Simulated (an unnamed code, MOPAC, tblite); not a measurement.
# Ladder of methods for the band gap of litharge SnO

Reference value: 0.7 eV (measured, temperature not stated, not corrected to a static lattice; as tabulated in Waroquiers et al. (2013), arXiv:1302.6756).

```csv
level (code),value (eV),cell (Å³/atom)
GFN1-xTB (tblite),1.80,12.82
PM6 semi-empirical Hartree-Fock (MOPAC) (MOPAC),[?],27.58
PM7 semi-empirical Hartree-Fock (MOPAC) (MOPAC),9.40,20.31
LDA+SOC (unnamed code),0.13 (indirect),17.46
PBE+SOC (unnamed code),0.05 (indirect),17.46
PBEsol+SOC (unnamed code),0.03 (indirect),17.46
r²SCAN+SOC (unnamed code),[?],17.46
HSE06+SOC (unnamed code),0.41 (indirect),17.46
```

Some entries are withheld; supply them.


- PM6 semi-empirical Hartree-Fock (MOPAC) (MOPAC), value (eV): 6.36
- r²SCAN+SOC (unnamed code), value (eV): 0.18 (indirect)

Differences against the reference: GFN1-xTB +1.10 eV, PM6 semi-empirical Hartree-Fock (MOPAC) +5.66 eV, PM7 semi-empirical Hartree-Fock (MOPAC) +8.70 eV, LDA+SOC -0.57 eV, PBE+SOC -0.65 eV, PBEsol+SOC -0.67 eV, r²SCAN+SOC -0.52 eV, HSE06+SOC -0.29 eV.

Leaving aside GFN1-xTB, PM6 semi-empirical Hartree-Fock (MOPAC), PM7 semi-empirical Hartree-Fock (MOPAC), which can be fitted to such values or carry a doubt: Closest of these to the reference: HSE06+SOC (-0.29 eV). Farthest off: PBE+SOC (-0.65 eV), PBEsol+SOC (-0.67 eV). All 5 levels lie below the reference.

Density-functional values are differences of (generalised) Kohn–Sham levels of a static lattice; semilocal ones lie below quasiparticle gaps as a rule. Measured values hold zero-point and thermal shifts unless a correction is named. Levels without +SOC have no spin–orbit coupling; where heavier elements are present it shifts gaps, mostly down, and can invert bands.  GFN1-xTB, PM6 semi-empirical Hartree-Fock (MOPAC), PM7 semi-empirical Hartree-Fock (MOPAC): the gap is read on the k mesh or supercell of the run alone and can be too large. GFN1-xTB, PM6 semi-empirical Hartree-Fock (MOPAC): the cell moved over 20 % in volume from its start. GFN1-xTB, PM6 semi-empirical Hartree-Fock (MOPAC), PM7 semi-empirical Hartree-Fock (MOPAC): the method was fitted mainly to molecules. PM6 semi-empirical Hartree-Fock (MOPAC), PM7 semi-empirical Hartree-Fock (MOPAC): gaps of these semi-empirical methods are Hartree–Fock-like level differences, and their formation enthalpies are fitted 298 K values. Values are at the measured cell; GFN1-xTB at the level's own equilibrium cell; PM6 semi-empirical Hartree-Fock (MOPAC) at the level's own relaxed cell; PM7 semi-empirical Hartree-Fock (MOPAC) at the level's own relaxed cell. Cutoffs and k meshes differ between the levels. The unnamed code's density-functional and Hartree–Fock values are scalar-relativistic unless marked +SOC, with PAW data made under PBE.

Differences are worked out from the printed values.
